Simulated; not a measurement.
# C₃H₄FN: one molecule under many settings, part 2 of 2

Gaussian basis; the settings change from run to run.

## Step 7: wPBEh/def2-TZVP

Options: relativity set to scalar, high accuracy.

File in.yaml:

```yaml
crystal:
  periodic: [false, false, false]
  atoms:
    - {symbol: N, position_ang: [0.445670, 2.098117, -0.864396]}
    - {symbol: C, position_ang: [0.486303, 0.925603, -0.540221]}
    - {symbol: C, position_ang: [0.589305, -0.297776, -0.093149]}
    - {symbol: C, position_ang: [-0.464773, -0.961781, 0.733231]}
    - {symbol: F, position_ang: [-1.606904, -0.194251, 0.782178]}
    - {symbol: H, position_ang: [0.012851, 2.298554, -1.764178]}
    - {symbol: H, position_ang: [1.479035, -0.864272, -0.344117]}
    - {symbol: H, position_ang: [-0.729204, -1.936976, 0.309423]}
    - {symbol: H, position_ang: [-0.123883, -1.113619, 1.764130]}
basis:
  gaussian: {orbitals: def2-TZVP}
hamiltonian: {xc: {name: wPBEh}, pseudopotentials: {relativity: scalar}}
accuracy: high
```

On the command line:

```bash
> dft run in.yaml --threads 2 --pin off --events-out ev --progress --plain --max-ram 4352MiB
```

Standard output (excerpt; [...] marks lines left out):

```text
Functional definition: wPBEh
  name "wPBEh"
  cite "Heyd, Scuseria & Ernzerhof, J. Chem. Phys. 118, 8207 (2003) doi:10.1063/1.1564060"
  cite "Krukau, Vydrov, Izmaylov & Scuseria, J. Chem. Phys. 125, 224106 (2006) doi:10.1063/1.2404663"
  cite "Heyd & Scuseria, J. Chem. Phys. 120, 7274 (2004) doi:10.1063/1.1668634"
  cite "Ernzerhof & Perdew, J. Chem. Phys. 109, 3313 (1998) doi:10.1063/1.476928"
  cite "Perdew, Burke & Ernzerhof, Phys. Rev. Lett. 77, 3865 (1996) doi:10.1103/PhysRevLett.77.3865"
  parent pbe
[...]
3192 factors; integrals over basis functions are off by at most 6.5e-9 eV
96 factors; integrals over basis functions are off by at most 1.4e-9 eV
[...]
mean field -7380.98493514 eV, -271.2461933550 hartree, gradient 4.1e-8 eV, S^2 0.000000; 0 other end points of the search recorded, 0 dependent functions left out
reference -7380.98493864 eV, -271.2461934837 hartree; 19, 19 occupied and 160, 160 virtual orbitals, 3192 factors
Total energy: -7380.98493864 eV, -271.2461934837 hartree
Relativity: scalar
```

Wall time 9.5 s (2 threads of Arm Neoverse V2, shared host); peak memory 0.87 GiB.

## Step 8: revPBE/STO-3G

Set apart from the defaults: unrestricted orbitals, a grid of angular degree 23, a point charge of 0.50 e beside it, D4 dispersion, high accuracy.

in.yaml, as its differences from that of step 7:

```diff
@@ -13,4 +13,5 @@
 basis:
-  gaussian: {orbitals: def2-TZVP}
-hamiltonian: {xc: {name: wPBEh}, pseudopotentials: {relativity: scalar}}
+  gaussian: {orbitals: STO-3G, final_grid: {core_spheres: 8, valence_spheres: 7, degree: 23}, point_charges: [{charge: 0.50, position_ang: [5.281, 0.570, 0.880]}]}
+magnetization: {spin_polarized: true, initial_magnetization: 0}
+hamiltonian: {xc: {name: revPBE}, dispersion: d4}
 accuracy: high
```

The command is unchanged.

Standard output:

```text
Functional definition: revPBE
  name "revPBE"
  cite "Zhang & Yang, Phys. Rev. Lett. 80, 890 (1998) doi:10.1103/PhysRevLett.80.890"
  cite "Perdew, Burke & Ernzerhof, Phys. Rev. Lett. 77, 3865 (1996) doi:10.1103/PhysRevLett.77.3865"
  parameter kappa = 1.245
  parameter beta = 0.06672455060314922
  exchange = pbe_x(kappa = kappa, mu = beta*pi^2/3)
  correlation = pbe_c(beta = beta)
585 factors; integrals over basis functions are off by at most 3.5e-8 eV
mean field evaluation 1: about -7279.8438 eV, gradient 1.4e1 eV
mean field evaluation 2: about -7275.1495 eV, gradient 3.4e1 eV
mean field evaluation 4: about -7280.8821 eV, gradient 2.3e0 eV
mean field evaluation 8: about -7280.7805 eV, gradient 1.6e-2 eV
mean field evaluation 16: about -7280.7805 eV, gradient 2.9e-7 eV
mean field -7280.78049115 eV, -267.5637479595 hartree, gradient 4.8e-8 eV, S^2 0.000000; 0 other end points of the search recorded, 0 dependent functions left out
reference -7280.78049378 eV, -267.5637480563 hartree; 19, 19 occupied and 10, 10 virtual orbitals, 585 factors
Total energy: -7281.27876412 eV, -267.5820591536 hartree
```

Wall time 0.45 s (2 threads of Arm Neoverse V2, shared host).

⟨S²⟩ 0.000.

## Step 9: r2SCAN50/6-31G

Set apart from the defaults: coordinates scaled by 1.25, D3(BJ) with three-body dispersion, high accuracy.

File in.yaml:

```yaml
crystal:
  periodic: [false, false, false]
  atoms:
    - {symbol: N, position_ang: [0.557087, 2.622646, -1.080495]}
    - {symbol: C, position_ang: [0.607879, 1.157004, -0.675276]}
    - {symbol: C, position_ang: [0.736631, -0.372220, -0.116436]}
    - {symbol: C, position_ang: [-0.580967, -1.202226, 0.916538]}
    - {symbol: F, position_ang: [-2.008630, -0.242814, 0.977722]}
    - {symbol: H, position_ang: [0.016064, 2.873193, -2.205222]}
    - {symbol: H, position_ang: [1.848794, -1.080340, -0.430147]}
    - {symbol: H, position_ang: [-0.911504, -2.421220, 0.386778]}
    - {symbol: H, position_ang: [-0.154854, -1.392024, 2.205162]}
basis:
  gaussian: {orbitals: 6-31G}
hamiltonian: {xc: {name: r2SCAN50}, dispersion: d3bjatm}
accuracy: high
output: {forces: true}
```

The command is unchanged.

Standard output (excerpt; [...] marks lines left out):

```text
Functional definition: r2SCAN50
  name "r2SCAN50"
  cite "Bursch, Neugebauer, Ehlert & Grimme, J. Chem. Phys. 156, 134105 (2022) doi:10.1063/5.0086040"
  cite "Furness, Kaplan, Ning, Perdew & Sun, J. Phys. Chem. Lett. 11, 8208 (2020) doi:10.1021/acs.jpclett.0c02405"
  cite "Furness, Kaplan, Ning, Perdew & Sun, J. Phys. Chem. Lett. 11, 9248 (2020) doi:10.1021/acs.jpclett.0c03077"
  parent r2scan
[...]
1325 factors; integrals over basis functions are off by at most 3.8e-9 eV
[...]
mean field -7362.19309005 eV, -270.5556057855 hartree, gradient 3.2e-8 eV, S^2 0.000000; 0 other end points of the search recorded, 0 dependent functions left out
[...]
reference -7362.19309035 eV, -270.5556057968 hartree; 19, 19 occupied and 34, 34 virtual orbitals, 1325 factors
Total energy: -7362.24210124 eV, -270.5574069135 hartree
Atom 0 at     0.557087     2.622646    -1.080495 Å, force    -1.162821    -8.223978    -0.607518 eV/Å
Atom 1 at     0.607879     1.157004    -0.675276 Å, force    -0.199564     0.745451    -0.160356 eV/Å
Atom 2 at     0.736631    -0.372220    -0.116436 Å, force    -0.304593     4.098489    -1.689081 eV/Å
Atom 3 at    -0.580967    -1.202226     0.916538 Å, force    -0.040778    -0.201653     0.284971 eV/Å
Atom 4 at    -2.008630    -0.242814     0.977722 Å, force     4.617930    -2.997544    -0.279926 eV/Å
Atom 5 at     0.016064     2.873193    -2.205222 Å, force     1.936623    -1.889177     4.238598 eV/Å
Atom 6 at     1.848794    -1.080340    -0.430147 Å, force    -4.195695     2.770098     1.183134 eV/Å
Atom 7 at    -0.911504    -2.421220     0.386778 Å, force     1.017946     4.653606     1.692077 eV/Å
Atom 8 at    -0.154854    -1.392024     2.205162 Å, force    -1.669049     1.044708    -4.661899 eV/Å
Dipole moment:     0.386690    -0.736026    -0.243533 e Å
```

Run time: 4.2 s. Hardware: 2 threads of Arm Neoverse V2, shared host.

Largest force 8.328 eV/Å, dipole 4.16 D.

## Step 10: SPW92/aug-cc-pVTZ

File in.yaml:

```yaml
crystal:
  periodic: [false, false, false]
  atoms:
    - {symbol: N, position_ang: [0.445670, 2.098117, -0.864396]}
    - {symbol: C, position_ang: [0.486303, 0.925603, -0.540221]}
    - {symbol: C, position_ang: [0.589305, -0.297776, -0.093149]}
    - {symbol: C, position_ang: [-0.464773, -0.961781, 0.733231]}
    - {symbol: F, position_ang: [-1.606904, -0.194251, 0.782178]}
    - {symbol: H, position_ang: [0.012851, 2.298554, -1.764178]}
    - {symbol: H, position_ang: [1.479035, -0.864272, -0.344117]}
    - {symbol: H, position_ang: [-0.729204, -1.936976, 0.309423]}
    - {symbol: H, position_ang: [-0.123883, -1.113619, 1.764130]}
basis:
  gaussian: {orbitals: aug-cc-pVTZ}
hamiltonian: {xc: {name: SPW92}}
output: {forces: true}
```

The command is unchanged.

Standard output (excerpt; [...] marks lines left out):

```text
Functional definition: SPW92
  name "SPW92"
  cite "Dirac, Proc. Camb. Phil. Soc. 26, 376 (1930) doi:10.1017/S0305004100016108"
  cite "Slater, Phys. Rev. 81, 385 (1951) doi:10.1103/PhysRev.81.385"
  cite "Perdew & Wang, Phys. Rev. B 45, 13244 (1992) doi:10.1103/PhysRevB.45.13244"
[...]
1258 factors; their error is unknown
[...]
mean field -7325.55315903 eV, -269.2091131560 hartree, gradient 2.3e-5 eV, S^2 0.000000; 0 other end points of the search recorded, 0 dependent functions left out
[...]
reference -7325.55321840 eV, -269.2091153378 hartree; 19, 19 occupied and 303, 303 virtual orbitals, 1258 factors
Total energy: -7325.55321840 eV, -269.2091153378 hartree
Atom 0 at     0.445670     2.098117    -0.864396 Å, force     0.125238     0.012055     0.262434 eV/Å
Atom 1 at     0.486303     0.925603    -0.540221 Å, force     0.006467    -0.180144     0.125820 eV/Å
Atom 2 at     0.589305    -0.297776    -0.093149 Å, force    -0.434029     0.043210     0.235584 eV/Å
Atom 3 at    -0.464773    -0.961781     0.733231 Å, force     0.131689     0.463266    -0.329136 eV/Å
Atom 4 at    -1.606904    -0.194251     0.782178 Å, force     0.047742     0.009005    -0.020801 eV/Å
Atom 5 at     0.012851     2.298554    -1.764178 Å, force    -0.177012     0.200135    -0.392199 eV/Å
Atom 6 at     1.479035    -0.864272    -0.344117 Å, force     0.275142    -0.196886    -0.078158 eV/Å
Atom 7 at    -0.729204    -1.936976     0.309423 Å, force    -0.076929    -0.305459    -0.127828 eV/Å
Atom 8 at    -0.123883    -1.113619     1.764130 Å, force     0.101692    -0.045181     0.324285 eV/Å
Dipole moment:     0.163754    -0.357941    -0.219885 e Å
```

It took 3.1 s on 2 threads of Arm Neoverse V2, shared host.

Largest force 0.583 eV/Å, dipole 2.17 D.

## Step 11: The runs in one table

```
               level  charge  multiplicity               geometry  functions  energy (eV)    time
    BLYP/aug-cc-pVDZ       1             2                relaxed        151    -7371.505     5 s
         SPW92/6-31G       0             1                relaxed         53    -7320.009  0.45 s
r2SCAN0/x2c-TZVPPall       0             1                 shaken        211    -7381.640   5.5 s
  B2PLYP/aug-cc-pVTZ      -1             2                 shaken        322    -7371.451   4 min
       wB97X/pcseg-2       0             1                 shaken        206    -7371.376   8.5 s
     wPBEh/def2-TZVP       0             1                relaxed        179    -7380.985   9.5 s
       revPBE/STO-3G       0             1  relaxed, point charge         29    -7281.279  0.45 s
      r2SCAN50/6-31G       0             1                 scaled         53    -7362.242   4.2 s
   SPW92/aug-cc-pVTZ       0             1                relaxed        322    -7325.553   3.1 s
```

## Step 12: Summary of results

The summary covers parts 1 to 2.

| quantity | value |
| --- | --- |
| runs | 9 |
| quickest | SPW92/6-31G, 0.45 s |
| slowest | B2PLYP/aug-cc-pVTZ, 4 min |
| spread of total energies, same state and geometry | 61.0 eV |

**Reading.** Run time spans a factor of 528, from SPW92/6-31G to B2PLYP/aug-cc-pVTZ. The jobs differ in tasks and options as well as level. At the PBE0-D4/def2-TZVP geometry and in the same state, runs without warnings or point charges leave forces up to 0.58 eV/Å (SPW92/aug-cc-pVTZ), against 62.7 eV/Å where the atoms were moved.
